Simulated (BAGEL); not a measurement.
# NS (Mononitrogen monosulfide) at UHF/3-21G (density fitting with cc-pvqz-jkfit)

What is the vertical doublet–quartet gap of NS (Mononitrogen monosulfide) at UHF/3-21G (density fitting with cc-pvqz-jkfit)? 

The results are computed with BAGEL 1.2.2.

4 further runs of the same task are left out: 4 that didn't finish. Runs told in other sessions of the task aren't counted.

**Experimental background.**

From NIST CCCBDB, for the gas: dipole moment 1.81 D.

The runs below are set against these values where they give the same quantity.

### 1 The system as given

NS: 2 atoms, total charge 0, spin state doublet. SMILES: `[N]=S`. The shape is that of a PBE0-D4/def2-TZVP optimisation.

Bond lengths: N1–S2 1.486 Å.

### 2 The energy at UHF/3-21G (density fitting with cc-pvqz-jkfit)

Contents of input.json:

```json
{ "bagel" : [

{
  "title" : "molecule",
  "basis" : "3-21g",
  "df_basis" : "cc-pvqz-jkfit",
  "angstrom" : "true",
  "geometry" : [
    { "atom" : "N", "xyz" : [       0.000000,       0.000000,      -0.011220 ] },
    { "atom" : "S", "xyz" : [       0.000000,       0.000000,       1.474400 ] }
  ]
},

{ "title" : "uhf", "nopen" : 1 },

{ "title" : "print", "file" : "orbitals.molden", "orbitals" : "true" }

]}
```

Started as:

```bash
$ BAGEL_NUM_THREADS=1 BAGEL input.json > input.out
```

The program printed:

```text
* using 1 threads per process

  ===============================================================
  ===============================================================

  *** Geometry ***

  { "atom" : "N", "xyz" : [      0.000000,      0.000000,     -0.021203 ] },
  { "atom" : "S", "xyz" : [      0.000000,      0.000000,      2.786212 ] },

  Number of auxiliary basis functions:      254

  Since a DF basis is specified, we compute 2- and 3-index integrals:
    o Being stored without compression. Storage requirement is 0.001 GB

  Number of basis functions:       22
  Number of electrons      :       23

    * METHOD: MOLECULE                             0.04

  *** Open-shell HF ***

  === Nuclear Repulsion ===
    39.8943522536

      * DIIS with orbital gradients will be used.

  === UHF iteration (3-21g) ===
      0       -449.53159861          0.06774334           0.01
      1       -449.55024328          0.06422864           0.01
      2       -449.55101375          0.06751148           0.00
      3       -449.60307953          0.00423379           0.00
      4       -449.60471463          0.00249762           0.00
      5       -449.60546406          0.00132247           0.00
      6       -449.60628844          0.00092596           0.00
      7       -449.60771691          0.00057008           0.00
      8       -449.60999968          0.00052023           0.00
      9       -449.61110614          0.00042960           0.00
     10       -449.61439398          0.00058752           0.00
     11       -449.61457060          0.00046465           0.00
     12       -449.61311321          0.00031515           0.00
     13       -449.61344903          0.00031189           0.00
     14       -449.61457019          0.00016541           0.00
     15       -449.61458052          0.00011451           0.00
     16       -449.61463462          0.00004001           0.00
     17       -449.61463500          0.00002157           0.00
     18       -449.61463663          0.00001127           0.00
     19       -449.61463711          0.00000151           0.01
     20       -449.61463712          0.00000023           0.00
     21       -449.61463712          0.00000008           0.00
     22       -449.61463712          0.00000001           0.00
     23       -449.61463712          0.00000000           0.00
    * SCF iteration converged.

    * S^2 (UHF) is 1.1378

    * Permanent dipole moment:
           (    0.000000,    -0.000000,    -0.494940) a.u.

    * METHOD: UHF                                  0.15

    * METHOD: PRINT                                0.00

  ===============================================================
```

It took 0.3 s on 1 thread of Arm Neoverse V1, shared host.

### 3 The quartet

Contents of calc.json:

```json
{ "bagel": [

{
  "title": "molecule",
  "basis": "3-21g",
  "df_basis": "cc-pvqz-jkfit",
  "angstrom": true,
  "geometry": [
    { "atom": "N", "xyz": [       0.000000,       0.000000,      -0.011220 ] },
    { "atom": "S", "xyz": [       0.000000,       0.000000,       1.474400 ] }
  ]
},

{
  "title": "uhf",
  "charge": 0,
  "nopen": 3
},

{
  "title": "print",
  "file": "orbitals.molden",
  "orbitals": true
}

]}
```

Started as:

```bash
$ BAGEL_NUM_THREADS=1 BAGEL calc.json > calc.out
```

The program printed:

```text
* using 1 threads per process

  ===============================================================
  ===============================================================

  *** Geometry ***

  { "atom" : "N", "xyz" : [      0.000000,      0.000000,     -0.021203 ] },
  { "atom" : "S", "xyz" : [      0.000000,      0.000000,      2.786212 ] },

  Number of auxiliary basis functions:      254

  Since a DF basis is specified, we compute 2- and 3-index integrals:
    o Being stored without compression. Storage requirement is 0.001 GB

  Number of basis functions:       22
  Number of electrons      :       23

    * METHOD: MOLECULE                             0.04

  *** Open-shell HF ***

  === Nuclear Repulsion ===
    39.8943522536

      * DIIS with orbital gradients will be used.

  === UHF iteration (3-21g) ===
      0       -449.43119116          0.04901615           0.01
      1       -449.48661528          0.03761026           0.01
      2       -449.50774899          0.02465959           0.01
      3       -449.51971295          0.00649996           0.01
      4       -449.52352500          0.00085003           0.01
      5       -449.52364697          0.00032502           0.01
      6       -449.52366898          0.00011541           0.01
      7       -449.52367124          0.00006161           0.01
      8       -449.52367173          0.00002920           0.01
      9       -449.52367180          0.00001274           0.01
     10       -449.52367184          0.00000288           0.01
     11       -449.52367184          0.00000086           0.01
     12       -449.52367184          0.00000039           0.01
     13       -449.52367184          0.00000012           0.01
     14       -449.52367184          0.00000005           0.01
     15       -449.52367184          0.00000002           0.01
     16       -449.52367184          0.00000001           0.01
    * SCF iteration converged.

    * S^2 (UHF) is 3.7640

    * Permanent dipole moment:
           (    0.000000,    -0.000000,     0.373351) a.u.

    * METHOD: UHF                                  0.12

    * METHOD: PRINT                                0.00

  ===============================================================
```

Wall time 0.28 s (1 thread of Arm Neoverse V1, shared host).

### 4 Results

Level: UHF/3-21G (density fitting with cc-pvqz-jkfit).

| quantity | value |
| --- | --- |
| doublet: total energy | -449.61464 Eh |
| doublet: dipole moment | 1.26 D |
| doublet: ⟨S²⟩ | 1.138 |
| quartet: total energy | -449.52367 Eh |
| quartet: dipole moment | 0.95 D |
| quartet: ⟨S²⟩ | 3.764 |
| vertical energy of the quartet above the doublet | 2.475 eV |

At this shape the quartet lies 2.48 eV (239 kJ/mol) above the doublet. ⟨S²⟩ (doublet) is 1.14 where a pure doublet has 0.75: the reference is spin-contaminated. The measured dipole moment is 1.81 D (NIST CCCBDB); the computed value is 0.55 D (30 %) too low.
